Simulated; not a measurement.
For rock-salt KI, PBEsol (PAW) gives:

lattice parameter a: 7.007 Å
bulk modulus: 12.2 GPa
cohesive energy: 2.72 eV/atom
band gap at the measured cell: 3.82 eV

**Question.** What does B3LYP (VWN-RPA form) (PAW) give for the same quantities?

**Answer.** 
- lattice constant a: 7.251 Å (grows by 3.5 %)
- bulk modulus: 10.1 GPa (decreases by 17 %)
- cohesive energy: 2.50 eV/atom (falls by 0.22 eV/atom)
- band gap at the measured cell: 5.32 eV (grows by 1.50 eV)

For comparison: bulk modulus 12.7 GPa (measured, 4 K, zero-point motion not removed; as tabulated in Doll and Stoll (1998), arXiv:cond-mat/9801031); band gap 6.1 eV (measured, temperature not stated, no zero-point or thermal correction, our sources range from 6.10 to 6.17; as tabulated in Aguado et al. (1998), arXiv:cond-mat/9809176).

Changes are worked out from the printed values.

Unless a cell is named, each level is at its own relaxed cell (PBEsol 43.00, B3LYP (VWN-RPA form) 47.66 Å³/atom).

Levels without +SOC leave out spin–orbit coupling, which shifts energies and cells of such heavy elements.

Levels without +SOC have no spin–orbit coupling; where heavier elements are present it shifts gaps, mostly down, and can invert bands. Density-functional gaps are differences of (generalised) Kohn–Sham levels.

The program's density-functional and Hartree–Fock values are scalar-relativistic unless marked +SOC, with PAW data made under PBE.
